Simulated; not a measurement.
# AlH3 (singlet): from Hartree-Fock to the top rungs at distance Al1–H3 = 2.185 Å, cc-pVDZ, part 2 of 2

Gaussian basis; cc-pVDZ, core rule «outside noble gas», up to 5 orbitals frozen.

## 11. CASSCF and MRCISD+Q(relaxed), 6 electrons in 7 orbitals

in.yaml reads:

```yaml
crystal:
  periodic: [false, false, false]
  atoms:
    - {symbol: Al, position_ang: [0.010228, -0.017334, 0.000035]}
    - {symbol: H, position_ang: [1.596004, -0.002283, -0.000048]}
    - {symbol: H, position_ang: [-1.100182, 1.864473, -0.003809]}
    - {symbol: H, position_ang: [-0.769625, -1.398179, 0.002908]}
basis:
  gaussian: {orbitals: cc-pVDZ}
correlation: {method: fic_mrcisd_q_relaxed, electrons: outside_noble_gas, active_space: {window: {electrons: 6, orbitals: 7}, shells: [{species: Al, l: s, shell: 3}, {species: Al, l: p, shell: 3}, {species: H, l: s, shell: 1}]}}
```

The run is started by

```console
$ dft run in.yaml --threads 1 --pin off --events-out ev --progress --plain --max-ram 2393MiB
```

Output:

```text
Functional definition: HF
  name "HF"
  cite "Fock, Z. Phys. 61, 126 (1930) doi:10.1007/BF01340294"
  parent pbe
  exchange = exact_x
  correlation = 0
594 factors; integrals over basis functions are off by at most 2.4e-7 eV
mean field evaluation 1: about -6627.7708 eV, gradient 8.6e0 eV
mean field evaluation 2: about -6627.7712 eV, gradient 8.5e0 eV
mean field evaluation 4: about -6628.2547 eV, gradient 3.3e-1 eV
mean field evaluation 8: about -6628.2554 eV, gradient 2.6e-5 eV
mean field -6628.25538313 eV, -243.5838925372 hartree, gradient 4.4e-7 eV, S^2 0.000000; 0 other end points of the search recorded, 0 dependent functions left out
reference -6628.25538313 eV, -243.5838925372 hartree; 8, 8 occupied and 25, 25 virtual orbitals, 594 factors
state -6629.77845199 eV, -243.6398642853 hartree
contracted CI cycle   1: correlation -0.00000000 eV, -0.0000000000 hartree, residual 8.72e0 eV
contracted CI cycle   2: correlation -1.28342691 eV, -0.0471650689 hartree, residual 2.14e0 eV
contracted CI cycle   3: correlation -1.36131978 eV, -0.0500275791 hartree, residual 7.70e-1 eV
contracted CI cycle   4: correlation -1.37176044 eV, -0.0504112664 hartree, residual 3.00e-1 eV
contracted CI cycle   5: correlation -1.37339056 eV, -0.0504711722 hartree, residual 1.14e-1 eV
contracted CI cycle   6: correlation -1.37364346 eV, -0.0504804661 hartree, residual 5.15e-2 eV
contracted CI cycle   7: correlation -1.37370058 eV, -0.0504825653 hartree, residual 2.53e-2 eV
contracted CI cycle   8: correlation -1.37371257 eV, -0.0504830057 hartree, residual 1.05e-2 eV
contracted CI cycle   9: correlation -1.37371485 eV, -0.0504830895 hartree, residual 4.73e-3 eV
contracted CI cycle  10: correlation -1.37371526 eV, -0.0504831047 hartree, residual 1.95e-3 eV
contracted CI cycle  11: correlation -1.37371533 eV, -0.0504831074 hartree, residual 8.45e-4 eV
state -6629.77845199 eV, -243.6398642853 hartree; corrected -6631.19592232 eV, -243.6919553593 hartree
Total energy: -6631.19592232 eV, -243.6919553593 hartree
Checks for a lower state left out: starts, orbital_swaps
```

Wall time 1.1 s (1 thread of Arm Neoverse V2, shared host).

From the report: 321 determinants; active occupations 1.98, 1.97, 1.93, 0.08, 0.02, 0.02, 0.00.

## 12. CASSCF and NEVPT2, 6 electrons in 7 orbitals

in.yaml reads:

```yaml
crystal:
  periodic: [false, false, false]
  atoms:
    - {symbol: Al, position_ang: [0.010228, -0.017334, 0.000035]}
    - {symbol: H, position_ang: [1.596004, -0.002283, -0.000048]}
    - {symbol: H, position_ang: [-1.100182, 1.864473, -0.003809]}
    - {symbol: H, position_ang: [-0.769625, -1.398179, 0.002908]}
basis:
  gaussian: {orbitals: cc-pVDZ}
correlation: {method: sc_nevpt2, electrons: outside_noble_gas, active_space: {window: {electrons: 6, orbitals: 7}, shells: [{species: Al, l: s, shell: 3}, {species: Al, l: p, shell: 3}, {species: H, l: s, shell: 1}]}}
```

Same command.

Output:

```text
Functional definition: HF
  name "HF"
  cite "Fock, Z. Phys. 61, 126 (1930) doi:10.1007/BF01340294"
  parent pbe
  exchange = exact_x
  correlation = 0
594 factors; integrals over basis functions are off by at most 2.4e-7 eV
mean field evaluation 1: about -6627.7708 eV, gradient 8.6e0 eV
mean field evaluation 2: about -6627.7712 eV, gradient 8.5e0 eV
mean field evaluation 4: about -6628.2547 eV, gradient 3.3e-1 eV
mean field evaluation 8: about -6628.2554 eV, gradient 2.6e-5 eV
mean field -6628.25538313 eV, -243.5838925372 hartree, gradient 4.4e-7 eV, S^2 0.000000; 0 other end points of the search recorded, 0 dependent functions left out
reference -6628.25538313 eV, -243.5838925372 hartree; 8, 8 occupied and 25, 25 virtual orbitals, 594 factors
state -6629.77845199 eV, -243.6398642853 hartree
state -6629.77845199 eV, -243.6398642853 hartree; corrected -6630.71315163 eV, -243.6742138635 hartree
Total energy: -6630.71315163 eV, -243.6742138635 hartree
Checks for a lower state left out: starts, orbital_swaps
```

Run time: 0.57 s. Hardware: 1 thread of Arm Neoverse V2, shared host.

From the report: 321 determinants; active occupations 1.98, 1.97, 1.93, 0.08, 0.02, 0.02, 0.00.

## 13. Full CI

in.yaml: that of step 12 with these lines changed.

```diff
@@ -9,2 +9,2 @@
   gaussian: {orbitals: cc-pVDZ}
-correlation: {method: sc_nevpt2, electrons: outside_noble_gas, active_space: {window: {electrons: 6, orbitals: 7}, shells: [{species: Al, l: s, shell: 3}, {species: Al, l: p, shell: 3}, {species: H, l: s, shell: 1}]}}
+correlation: {method: fci, electrons: outside_noble_gas}
```

The command is unchanged.

Output:

```text
Functional definition: HF
  name "HF"
  cite "Fock, Z. Phys. 61, 126 (1930) doi:10.1007/BF01340294"
  parent pbe
  exchange = exact_x
  correlation = 0
594 factors; integrals over basis functions are off by at most 2.4e-7 eV
mean field evaluation 1: about -6627.7708 eV, gradient 8.6e0 eV
mean field evaluation 2: about -6627.7712 eV, gradient 8.5e0 eV
mean field evaluation 4: about -6628.2547 eV, gradient 3.3e-1 eV
mean field evaluation 8: about -6628.2554 eV, gradient 2.6e-5 eV
mean field -6628.25538313 eV, -243.5838925372 hartree, gradient 4.4e-7 eV, S^2 0.000000; 0 other end points of the search recorded, 0 dependent functions left out
5 core orbitals not correlated: weight in the atoms' cores, before any rotation towards them, 1.000 or more for the frozen orbitals, at most 0.000 for the correlated occupied ones
reference -6628.25538313 eV, -243.5838925372 hartree; 3, 3 occupied and 25, 25 virtual orbitals, 594 factors
state -6631.18025400 eV, -243.6913795590 hartree
Total energy: -6631.18025400 eV, -243.6913795590 hartree
```

It took 7 s on 1 thread of Arm Neoverse V2, shared host; peak memory 0.3 GiB.

From the report: 2,701,046 determinants, symmetry A1.

## 14. Natural occupations

Natural occupations of the FCI state about the gap (report; correlated orbitals 1 to 10): 1.958, 1.950, 1.914, 0.074, 0.023, 0.018, 0.012, 0.008, 0.008, 0.007. The count of effectively unpaired electrons, Σ n²(2 − n)², is 0.07; a single determinant of this spin has 0.

## 15. Misses and costs

The yardstick is full CI for this spin, exact in this basis with these frozen cores. Rows without a time come out of other runs: HF, MP2 and CCSD of CCSD(T), CCSDT of CCSDT(Q), CASSCF and MRCISD of the multireference runs. The times of RCCSD(T) include forces.

```csv
method,energy from the lowest RHF (kcal/mol),from FCI (kcal/mol),time
RHF,0.00,+67.45,
RMP2,-48.98,+18.47,
CISD,-63.25,+4.20,0.51 s
RCCSD,-66.06,+1.39,
RCCSD(T),-67.04,+0.41,0.33 s
BCCD(T),-67.05,+0.40,0.24 s
RCCSDT,-67.41,+0.04,
RCCSDT(Q),-67.44,+0.01,0.66 s
RCCSDTQ,-67.45,0.00,7.5 s
CASSCF pair,-15.44,+52.01,
NEVPT2 pair,-53.03,+14.42,0.27 s
MRCISD pair,-65.29,+2.16,
MRCISD+Q pair,-67.90,-0.45,0.39 s
CASSCF valence,-35.12,+32.33,
NEVPT2 valence,-56.68,+10.77,0.57 s
MRCISD valence,-66.44,+1.01,
MRCISD+Q valence,-67.41,+0.04,0.99 s
MRCISD+Q(relaxed) valence,-67.81,-0.36,1.1 s
FCI,-67.45,0,7 s
```

Among the levels timed on like hardware and quicker than the yardstick, those that no quicker one beats, quickest first: BCCD(T) (0.24 s, +0.40 kcal/mol); RCCSDT(Q) (0.66 s, +0.01 kcal/mol). Runs this short are mostly start-up, so their order is noise.

## 16. Summary of results

What follows sums up all 2 parts.

```
                         quantity                                                                                                      value
         FCI below the RHF energy                                                                                                 -2.9249 eV
                    RMP2 from FCI                                                                                            +18.47 kcal/mol
                   RCCSD from FCI                                                                                             +1.39 kcal/mol
                RCCSD(T) from FCI                                                                                             +0.41 kcal/mol
               RCCSDT(Q) from FCI                                                                                             +0.01 kcal/mol
             NEVPT2 pair from FCI                                                                                            +14.42 kcal/mol
           MRCISD+Q pair from FCI                                                                                             -0.45 kcal/mol
          NEVPT2 valence from FCI                                                                                            +10.77 kcal/mol
levels within 1 kcal/mol (43 meV)  RCCSD(T), BCCD(T), RCCSDT, RCCSDT(Q), RCCSDTQ, MRCISD+Q pair, MRCISD+Q valence, MRCISD+Q(relaxed) valence
                    T1 diagnostic                                                                                                      0.015
   effectively unpaired electrons                                                                                                       0.07
```

**Reading.** RCCSD(T) misses by +0.41 kcal/mol, 0.6 % of the correlation energy. One determinant dominates. Of the multireference levels listed MRCISD+Q valence comes nearest in total energy (+0.04 kcal/mol), which doesn't show that its space is the better one. These misses are within one basis, not against nature.
